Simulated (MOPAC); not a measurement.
Input for MOPAC: AM1 on NH3 (SMILES N), a point of a bond scan (R = 3.243 Å).

```
AM1 1SCF PRECISE CHARGE=0 THREADS=1
H3N

N      0.00036149 1    -0.00090697 1     0.11164536 1
H     -1.87461889 1    -2.35761686 1    -1.09240382 1
H     -0.34890627 1     0.87822083 1    -0.25226163 1
H      0.93194570 1    -0.13449320 1    -0.26463585 1
```

The log:

```
*******************************************************************************
 **                                                                           **
 **                              MOPAC v23.2.5                                **
 **                                                                           **
 *******************************************************************************
 ** MOPAC's Digital Object Identifier: https://doi.org/10.5281/zenodo.6511958 **
 **                                                                           **
 ** Please cite the open-source release paper for use of this MOPAC version:  **
 ** J. E. Moussa and J. J. P. Stewart (2026)                                  **
 ** MOPAC: An open-source semiempirical molecular orbital program             **
 ** J. Open Source Softw., 11(119), 8025, https://doi.org/10.21105/joss.08025 **
 *******************************************************************************

                              AM1 CALCULATION RESULTS

 *******************************************************************************
 *  AM1        - The AM1 Hamiltonian to be used
 *
 *
 *
 *                 CHARGE ON SYSTEM = 0
 *
 *
 *
 *  PRECISE    - TIGHTER CRITERIA TO BE USED
 *  1SCF       - DO 1 SCF AND THEN STOP
 *  THREADS=1  - MULTI-THREADING NOT USED
 *  T=         - A TIME OF 172800.0 SECONDS REQUESTED
 *  DUMP=N     - RESTART FILE WRITTEN EVERY 7200.0 SECONDS REQUESTED
 *******************************************************************************
AM1 1SCF PRECISE CHARGE=0 THREADS=1
 H3N

   ATOM   CHEMICAL          X               Y               Z
  NUMBER   SYMBOL      (ANGSTROMS)     (ANGSTROMS)     (ANGSTROMS)

     1       N          0.00036149  *  -0.00090697  *   0.11164536  *
     2       H         -1.87461889  *  -2.35761686  *  -1.09240382  *
     3       H         -0.34890627  *   0.87822083  *  -0.25226163  *
     4       H          0.93194570  *  -0.13449320  *  -0.26463585  *



          CARTESIAN COORDINATES

    NO.       ATOM           X           Y           Z

     1         N          0.0004     -0.0009      0.1116
     2         H         -1.8746     -2.3576     -1.0924
     3         H         -0.3489      0.8782     -0.2523
     4         H          0.9319     -0.1345     -0.2646

  H: (AM1): M.J.S. DEWAR ET AL, J. AM. CHEM. SOC. 107 3902-3909 (1985)
  N: (AM1): M.J.S. DEWAR ET AL, J. AM. CHEM. SOC. 107 3902-3909 (1985)

           Empirical Formula: H3 N  =     4 atoms



      MOLECULAR POINT GROUP   :   Cs


      RHF CALCULATION, NO. OF DOUBLY OCCUPIED LEVELS = 4



 ALL CONVERGERS ARE NOW FORCED ON
 SHIFT=10, PULAY ON, CAMP-KING ON
 AND ITERATION COUNTER RESET



 -------------------------------------------------------------------------------
 AM1 1SCF PRECISE CHARGE=0 THREADS=1
 H3N



     1SCF WAS SPECIFIED, SO BFGS WAS NOT USED
     SCF FIELD WAS ACHIEVED


                              AM1 CALCULATION
                                                       MOPAC v23.2.5 Linux




          FINAL HEAT OF FORMATION =        194.06976 KCAL/MOL =     811.98790 KJ/MOL


          COSMO AREA              =         64.85 SQUARE ANGSTROMS
          COSMO VOLUME            =         40.26 CUBIC ANGSTROMS

          IONIZATION POTENTIAL    =          7.209587 EV
          HOMO LUMO ENERGIES (EV) =         -7.210 -3.143
          NO. OF FILLED LEVELS    =          4
          MOLECULAR WEIGHT        =         17.0304         POINT GROUP:  Cs

          MOLECULAR DIMENSIONS (Angstroms)

            Atom       Atom       Distance
            H     3    H     2     3.67482
            H     4    H     2     1.59208
            N     1    H     3     0.47003


          SCF CALCULATIONS        =          1





   ATOM   CHEMICAL          X               Y               Z
  NUMBER   SYMBOL      (ANGSTROMS)     (ANGSTROMS)     (ANGSTROMS)

     1       N          0.00036149  *  -0.00090697  *   0.11164536  *
     2       H         -1.87461889  *  -2.35761686  *  -1.09240382  *
     3       H         -0.34890627  *   0.87822083  *  -0.25226163  *
     4       H          0.93194570  *  -0.13449320  *  -0.26463585  *

                             CARTESIAN COORDINATES

   1    N        0.000361490    -0.000906970     0.111645360
   2    H       -1.874618890    -2.357616860    -1.092403820
   3    H       -0.348906270     0.878220830    -0.252261630
   4    H        0.931945700    -0.134493200    -0.264635850


           Empirical Formula: H3 N  =     4 atoms



      MOLECULAR POINT GROUP   :   Cs


                  EIGENVALUES
 -29.98534 -15.48470 -11.36201  -7.20959  -3.14340   4.86094   6.08503


              NET ATOMIC CHARGES AND DIPOLE CONTRIBUTIONS

  ATOM NO.   TYPE          CHARGE      No. of ELECS.   s-Pop       p-Pop
    1          N          -0.281953        5.2820     1.78321     3.49874
    2          H           0.102907        0.8971     0.89709
    3          H           0.089523        0.9105     0.91048
    4          H           0.089523        0.9105     0.91048
 DIPOLE           X         Y         Z       TOTAL
 POINT-CHG.    -0.676    -0.844    -0.913     1.416
 HYBRID         0.595     0.761    -0.756     1.227
 SUM           -0.082    -0.083    -1.669     1.673


          ATOMIC ORBITAL ELECTRON POPULATIONS

     Atom    s        px        py        pz
    1  N   1.78321   1.11641   1.16130   1.22103
    2  H   0.89709
    3  H   0.91048
    4  H   0.91048

 **********************
 *                    *
 * JOB ENDED NORMALLY *
 *                    *
 **********************




 == MOPAC DONE ==
```

The run finished.

Cost: about 0.05 core-seconds (a rough figure).
